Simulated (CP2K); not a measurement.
# C2H5F (SMILES CCF) at BLYP-D3(BJ)/DZVP-MOLOPT-SR-GTH (core potential)

What is the energy change on altering one bond length of C2H5F at BLYP-D3(BJ)/DZVP-MOLOPT-SR-GTH (core potential)? 

Program for the calculation: CP2K 2026.2.

1 further run of the same task is left out (it didn't finish).

**What was measured.**

From NIST CCCBDB, for the gas: dipole moment 1.96 D.

The results are compared with them further down.

### 1 Starting point

C2H5F has 8 atoms, charge 0, and is taken as a singlet. SMILES: `CCF`. The shape is that of a PBE0-D4/def2-TZVP optimisation.

Bond lengths: C1–C2 1.504 Å, C2–F3 1.386 Å, C1–H4 1.093 Å, C1–H5 1.092 Å, C1–H6 1.091 Å, C2–H7 1.094 Å, C2–H8 1.094 Å. Some angles: C1–C2–F3 110.1°, C1–C2–H7 111.6°, C1–C2–H8 111.6°, F3–C2–H7 107.4°, F3–C2–H8 107.4°, C2–C1–H4 109.9°, C2–C1–H5 110.8°, C2–C1–H6 110.8°, H7–C2–H8 108.6°, H4–C1–H5 108.4°.

### 2 A single-point energy at BLYP-D3(BJ)/DZVP-MOLOPT-SR-GTH (core potential)

job.inp reads:

```
&GLOBAL
   PROJECT job
   RUN_TYPE ENERGY
   PRINT_LEVEL MEDIUM
&END GLOBAL
&FORCE_EVAL
   METHOD QUICKSTEP
   &DFT
      BASIS_SET_FILE_NAME BASIS_MOLOPT
      POTENTIAL_FILE_NAME GTH_POTENTIALS
      &QS
         METHOD GPW
         EPS_DEFAULT 1.0E-10
      &END QS
      &MGRID
         CUTOFF 400
         REL_CUTOFF 50
         NGRIDS 4
      &END MGRID
      &POISSON
         PERIODIC NONE
         POISSON_SOLVER WAVELET
      &END POISSON
      &SCF
         SCF_GUESS ATOMIC
         EPS_SCF 1.0E-06
         MAX_SCF 40
         &OT
            MINIMIZER CG
            PRECONDITIONER FULL_SINGLE_INVERSE
         &END OT
         &OUTER_SCF
            EPS_SCF 1.0E-06
            MAX_SCF 10
         &END OUTER_SCF
      &END SCF
      &XC
         &XC_FUNCTIONAL BLYP
         &END XC_FUNCTIONAL
         &VDW_POTENTIAL
            POTENTIAL_TYPE PAIR_POTENTIAL
            &PAIR_POTENTIAL
               TYPE DFTD3(BJ)
               PARAMETER_FILE_NAME dftd3.dat
               REFERENCE_FUNCTIONAL BLYP
               R_CUTOFF 15
            &END PAIR_POTENTIAL
         &END VDW_POTENTIAL
      &END XC
      &PRINT
         &MOMENTS
            PERIODIC F
            REFERENCE COM
            MAX_MOMENT 1
         &END MOMENTS
         &MO_CUBES
            NLUMO 3
            NHOMO -1
            WRITE_CUBE F
         &END MO_CUBES
         &HIRSHFELD OFF
         &END HIRSHFELD
      &END PRINT
   &END DFT
   &SUBSYS
      &CELL
         ABC 13.1 13.1 13.1
         PERIODIC NONE
      &END CELL
      &COORD
         C      6.008600     7.136150     6.298200
         C      6.818700     5.970150     6.793300
         F      8.103600     6.382850     7.109300
         H      4.996400     6.806650     6.050200
         H      6.458900     7.567750     5.402400
         H      5.940000     7.912250     7.062600
         H      6.904300     5.187750     6.033000
         H      6.384000     5.533250     7.697600
      &END COORD
      &KIND C
         BASIS_SET DZVP-MOLOPT-SR-GTH-q4
         POTENTIAL GTH-BLYP-q4
      &END KIND
      &KIND F
         BASIS_SET DZVP-MOLOPT-SR-GTH-q7
         POTENTIAL GTH-BLYP-q7
      &END KIND
      &KIND H
         BASIS_SET DZVP-MOLOPT-SR-GTH-q1
         POTENTIAL GTH-BLYP-q1
      &END KIND
   &END SUBSYS
&END FORCE_EVAL
```

The run is started by

```sh
OMP_NUM_THREADS=1 cp2k.psmp job.inp > job.out
```

What it wrote:

```text
CP2K| version string:                                       CP2K version 2026.2
[...]
 GLOBAL| Method name                                                        CP2K
[...]
 GLOBAL| Run type                                                         ENERGY
[...]
 DFT| Spin restricted Kohn-Sham (RKS) calculation                            RKS
 DFT| Multiplicity                                                             1
[...]
 DFT| Charge                                                                   0
[...]
 FUNCTIONAL| BECKE88:
 FUNCTIONAL| LYP:
[...]
 QS| Method:                                                                 GPW
[...]
 QS| Density cutoff [a.u.]:                                                200.0
[...]
 QS| Relative density cutoff [a.u.]:                                        25.0
[...]
                             - Atoms:                                          8
[...]
                             - Spherical basis functions:                     64
[...]
 Number of electrons:                                                         20
[...]
     1 OT CG       0.80E-01    2.9     0.23616408       -36.0665804084 -3.61E+01
[...]
    27 OT CG       0.96E-01    2.4     0.00000081       -38.5486717889 -5.20E-11
  *** SCF run converged in    27 steps ***
[...]
  Overlap energy of the core charge distribution:               0.00000142661567
  Self energy of the core charge distribution:                -98.39443277377670
  Core Hamiltonian energy:                                     29.17344407055634
  Hartree energy:                                              40.59672445067874
  Exchange-correlation energy:                                 -9.91727791363175
  Dispersion energy:                                           -0.00713104930994
  Total energy:                                               -38.54867178886764
[...]
                     Mulliken Population Analysis
 #  Atom  Element  Kind  Atomic population                           Net charge
       1     C        1          4.223957                             -0.223957
       2     C        1          3.945765                              0.054235
       3     F        2          7.210147                             -0.210147
       4     H        3          0.923422                              0.076578
       5     H        3          0.924640                              0.075360
       6     H        3          0.924929                              0.075071
       7     H        3          0.923645                              0.076355
       8     H        3          0.923494                              0.076506
 # Total charge                             20.000000                  0.000000
[...]
  Dipole moment [Debye]
    X= -0.1759895E+01 Y= -0.3295055E+00 Z= -0.4887168E+00  Total=      1.8559768
[...]
 HOMO - LUMO gap [eV] :    9.867108
 ENERGY| Total FORCE_EVAL ( QS ) energy [hartree]            -38.548671788867644
[...]
```

It took 1.8 min on 1 thread of Arm Neoverse V2, shared host; peak memory 1.4 GiB.

### 3 The distorted shape, same level

molecule.xyz reads:

```xyz
8

C     -0.656833     0.351117     0.183265
C      0.153267    -0.814883     0.678365
F      1.438167    -0.402183     0.994365
H     -1.669033     0.021617    -0.064735
H      0.018600     0.998500    -1.160400
H     -0.725433     1.127217     0.947665
H      0.238867    -1.597283    -0.081935
H     -0.281433    -1.251783     1.582665
```

qs.inp reads:

```
&GLOBAL
  PROJECT qs
  RUN_TYPE ENERGY
  PRINT_LEVEL MEDIUM
&END GLOBAL

&FORCE_EVAL
  METHOD QS
  &DFT
    BASIS_SET_FILE_NAME BASIS_MOLOPT
    POTENTIAL_FILE_NAME GTH_POTENTIALS
    &QS
      METHOD GPW
      EPS_DEFAULT 1.0E-10
    &END QS
    &MGRID
      CUTOFF 400
      REL_CUTOFF 50
      NGRIDS 4
    &END MGRID
    &POISSON
      PERIODIC NONE
      POISSON_SOLVER WAVELET
    &END POISSON
    &SCF
      SCF_GUESS ATOMIC
      EPS_SCF 1.0E-06
      MAX_SCF 100
      ADDED_MOS 3
      &DIAGONALIZATION
        ALGORITHM STANDARD
      &END DIAGONALIZATION
      &MIXING
        METHOD PULAY_MIXING
        ALPHA 0.2
        NBUFFER 4
      &END MIXING
    &END SCF
    &XC
      &XC_FUNCTIONAL BLYP
      &END XC_FUNCTIONAL
      &VDW_POTENTIAL
        POTENTIAL_TYPE PAIR_POTENTIAL
        &PAIR_POTENTIAL
          TYPE DFTD3(BJ)
          PARAMETER_FILE_NAME dftd3.dat
          REFERENCE_FUNCTIONAL BLYP
          R_CUTOFF 15
        &END PAIR_POTENTIAL
      &END VDW_POTENTIAL
    &END XC
    &PRINT
      &MOMENTS
        PERIODIC F
        REFERENCE COM
        MAX_MOMENT 1
      &END MOMENTS
      &MO ON
        ENERGIES T
        OCCUPATION_NUMBERS T
        NDIGITS 6
        &EACH
          QS_SCF 0
        &END EACH
        ADD_LAST NUMERIC
      &END MO
      &HIRSHFELD OFF
      &END HIRSHFELD
    &END PRINT
  &END DFT
  &SUBSYS
    &CELL
      ABC 13.1 13.1 13.1
      PERIODIC NONE
    &END CELL
    &TOPOLOGY
      COORD_FILE_NAME molecule.xyz
      COORD_FILE_FORMAT XYZ
      &CENTER_COORDINATES
      &END CENTER_COORDINATES
    &END TOPOLOGY
    &KIND C
      BASIS_SET DZVP-MOLOPT-SR-GTH-q4
      POTENTIAL GTH-BLYP-q4
    &END KIND
    &KIND F
      BASIS_SET DZVP-MOLOPT-SR-GTH-q7
      POTENTIAL GTH-BLYP-q7
    &END KIND
    &KIND H
      BASIS_SET DZVP-MOLOPT-SR-GTH-q1
      POTENTIAL GTH-BLYP-q1
    &END KIND
  &END SUBSYS
&END FORCE_EVAL
```

The run is started by

```sh
OMP_NUM_THREADS=1 cp2k.psmp qs.inp > qs.out
```

What it wrote (excerpt; [...] marks lines left out):

```text
CP2K| version string:                                       CP2K version 2026.2
[...]
 GLOBAL| Method name                                                        CP2K
[...]
 GLOBAL| Run type                                                         ENERGY
[...]
 DFT| Spin restricted Kohn-Sham (RKS) calculation                            RKS
 DFT| Multiplicity                                                             1
[...]
 DFT| Charge                                                                   0
[...]
 FUNCTIONAL| BECKE88:
 FUNCTIONAL| LYP:
[...]
 QS| Method:                                                                 GPW
[...]
 QS| Density cutoff [a.u.]:                                                200.0
[...]
 QS| Relative density cutoff [a.u.]:                                        25.0
[...]
                             - Atoms:                                          8
[...]
                             - Spherical basis functions:                     64
[...]
 Number of electrons:                                                         20
[...]
     1 NoMix/Diag. 0.20E+00    3.0     0.91491871       -37.7006176634 -3.77E+01
[...]
    92 Pulay/Diag. 0.20E+00    2.7     0.00000077       -38.4753433539 -5.37E-07
  *** SCF run converged in    92 steps ***
[...]
  Overlap energy of the core charge distribution:               0.00000113399909
  Self energy of the core charge distribution:                -98.39443277377670
  Core Hamiltonian energy:                                     28.93084890102626
  Hartree energy:                                              40.81064932134255
  Exchange-correlation energy:                                 -9.81434408162383
  Dispersion energy:                                           -0.00806585482775
  Total energy:                                               -38.47534335386037
[...]
                     Mulliken Population Analysis
 #  Atom  Element  Kind  Atomic population                           Net charge
       1     C        1          4.264358                             -0.264358
       2     C        1          3.962229                              0.037771
       3     F        2          7.212914                             -0.212914
[...]
  Dipole moment [Debye]
    X= -0.1674815E+01 Y= -0.3941530E+00 Z= -0.4585064E+00  Total=      1.7806147
 ENERGY| Total FORCE_EVAL ( QS ) energy [hartree]            -38.475343353860374
[...]
```

It took 4.1 min on 1 thread of Arm Neoverse V2, shared host; peak memory 2.1 GiB.

### 4 Outcome

At BLYP-D3(BJ)/DZVP-MOLOPT-SR-GTH (core potential):

| quantity | value |
| --- | --- |
| first shape: total energy | -38.54867 Eh |
| first shape: dipole moment | 1.86 D |
| first shape: HOMO energy | -7.55 eV |
| first shape: LUMO energy | 2.32 eV |
| first shape: HOMO–LUMO gap | 9.87 eV |
| first shape: dispersion energy | -18.72 kJ/mol |
| distorted shape: total energy | -38.47534 Eh |
| distorted shape: dipole moment | 1.78 D |
| distorted shape: HOMO energy | -7.04 eV |
| distorted shape: LUMO energy | 0.05 eV |
| distorted shape: HOMO–LUMO gap | 7.08 eV |
| distorted shape: dispersion energy | -21.18 kJ/mol |
| energy change with the C1–H5 bond stretched from 1.092 to 1.637 Å | 1.995 eV |

In words: With the C1–H5 bond stretched from 1.092 to 1.637 Å the energy rises by 2.00 eV (46 kcal/mol). The first shape isn't relaxed at this level, so the change isn't measured from a minimum. The measured dipole moment is 1.96 D (NIST CCCBDB); the computed value is 0.10 D (5 %) too low.
